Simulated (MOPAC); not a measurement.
Job for MOPAC: PM7 on PH, 2S+1 = 3, a spin state set in the input, which need not be the lowest, a point of a bond scan (R = 1.434 Å).

```
PM7 1SCF PRECISE CHARGE=0 UHF MS=1 THREADS=1
HP

H      0.00000000 1     0.00000000 1     0.00000000 1
P      0.00000000 1     0.00000000 1     1.43370300 1
```

It printed:

```
*******************************************************************************
 **                                                                           **
 **                              MOPAC v23.2.5                                **
 **                                                                           **
 *******************************************************************************
 ** MOPAC's Digital Object Identifier: https://doi.org/10.5281/zenodo.6511958 **
 **                                                                           **
 ** Please cite the open-source release paper for use of this MOPAC version:  **
 ** J. E. Moussa and J. J. P. Stewart (2026)                                  **
 ** MOPAC: An open-source semiempirical molecular orbital program             **
 ** J. Open Source Softw., 11(119), 8025, https://doi.org/10.21105/joss.08025 **
 *******************************************************************************

                              PM7 CALCULATION RESULTS

 *******************************************************************************
 *  PM7        - The PM7 Hamiltonian to be used
 *  UHF        - UNRESTRICTED HARTREE-FOCK CALCULATION
 *
 *
 *
 *                 CHARGE ON SYSTEM = 0
 *
 *
 *
 *  MS=        - IN MECI, MAGNETIC COMPONENT OF SPIN =  1.0
 *  PRECISE    - TIGHTER CRITERIA TO BE USED
 *  1SCF       - DO 1 SCF AND THEN STOP
 *  THREADS=1  - MULTI-THREADING NOT USED
 *  T=         - A TIME OF 172800.0 SECONDS REQUESTED
 *  DUMP=N     - RESTART FILE WRITTEN EVERY 7200.0 SECONDS REQUESTED
 *******************************************************************************
PM7 1SCF PRECISE CHARGE=0 UHF MS=1 THREADS=1
 HP

   ATOM   CHEMICAL          X               Y               Z
  NUMBER   SYMBOL      (ANGSTROMS)     (ANGSTROMS)     (ANGSTROMS)

     1       H          0.00000000  *   0.00000000  *   0.00000000  *
     2       P          0.00000000  *   0.00000000  *   1.43370300  *



          CARTESIAN COORDINATES

    NO.       ATOM           X           Y           Z

     1         H          0.0000      0.0000      0.0000
     2         P          0.0000      0.0000      1.4337

 General Reference for PM7:
 "Optimization of Parameters for Semiempirical Methods VI: More Modifications to the
 NDDO Approximations and Re-optimization of Parameters", J. J. P. Stewart, J. Mol. Mod., 1:32, 19 (2013)
 https://link.springer.com/article/10.1007/s00894-012-1667-x

           Empirical Formula: H P  =     2 atoms



      MOLECULAR POINT GROUP   :   C*v


          UHF CALCULATION, NO. OF ALPHA ELECTRONS =    4
                           NO. OF BETA  ELECTRONS =    2

 -------------------------------------------------------------------------------
 PM7 1SCF PRECISE CHARGE=0 UHF MS=1 THREADS=1
 HP



     1SCF WAS SPECIFIED, SO BFGS WAS NOT USED
     SCF FIELD WAS ACHIEVED


                              PM7 CALCULATION
                                                       MOPAC v23.2.5 Linux




          FINAL HEAT OF FORMATION =         65.26478 KCAL/MOL =     273.06784 KJ/MOL


          COSMO AREA              =         58.28 SQUARE ANGSTROMS
          COSMO VOLUME            =         41.43 CUBIC ANGSTROMS

          IONIZATION POTENTIAL    =         10.766505 EV
          ALPHA SOMO LUMO (EV)    =        -10.767  2.257
          BETA  SOMO LUMO (EV)    =        -13.298 -3.768
          NO. OF ALPHA ELECTRONS  =          4
          NO. OF BETA  ELECTRONS  =          2
          MOLECULAR WEIGHT        =         31.9817         POINT GROUP:  C*v

          MOLECULAR DIMENSIONS (Angstroms)

            Atom       Atom       Distance
            P     2    H     1     1.43370
            P     2    H     1     0.00000
            H     1    P     2     0.00000


          SCF CALCULATIONS        =          1





   ATOM   CHEMICAL          X               Y               Z
  NUMBER   SYMBOL      (ANGSTROMS)     (ANGSTROMS)     (ANGSTROMS)

     1       H          0.00000000  *   0.00000000  *   0.00000000  *
     2       P          0.00000000  *   0.00000000  *   1.43370300  *

                             CARTESIAN COORDINATES

   1    H        0.000000000     0.000000000     0.000000000
   2    P        0.000000000     0.000000000     1.433703000


           Empirical Formula: H P  =     2 atoms



      MOLECULAR POINT GROUP   :   C*v


          ALPHA EIGENVALUES
 -46.98651 -14.33414 -10.76650 -10.76650   2.25736 103.16536 103.16536 103.49666
 103.49666 103.79579


           BETA EIGENVALUES
 -43.73135 -13.29766  -3.76752  -3.76752   2.55502 103.16698 103.16698 103.48469
 103.48469 103.72158


              NET ATOMIC CHARGES AND DIPOLE CONTRIBUTIONS

  ATOM NO.   TYPE          CHARGE      No. of ELECS.   s-Pop       p-Pop       d-Pop
    1          H           0.171164        0.8288     0.82884
    2          P          -0.171164        5.1712     1.94305     3.22131     0.00681
 DIPOLE           X         Y         Z       TOTAL
 POINT-CHG.     0.000     0.000    -1.179     1.179
 HYBRID         0.000    -0.000    -0.454     0.454
 SUM            0.000    -0.000    -1.633     1.633


          ATOMIC ORBITAL ELECTRON POPULATIONS

     Atom    s        px        py        pz      x^2-y^2     xz        z^2       yz        xy
    1  H   0.82884
    2  P   1.94305   1.00000   1.00000   1.22131   0.00000   0.00000   0.00681   0.00000   0.00000


                    (SZ)    =    1.000000
                    (S**2)  =    2.014299


          ATOMIC ORBITAL SPIN POPULATIONS

    Atom   Total    s     px     py     pz   x^2-y^2  xz     z^2    yz     xy
         Atomic
    1  H -0.1138 -0.114
    2  P  2.1138 -0.001  1.000  1.000  0.116 -0.000  0.000 -0.001  0.000  0.000

 **********************
 *                    *
 * JOB ENDED NORMALLY *
 *                    *
 **********************




 == MOPAC DONE ==
```

The run finished.

Cost: very roughly 0.020 core-seconds.
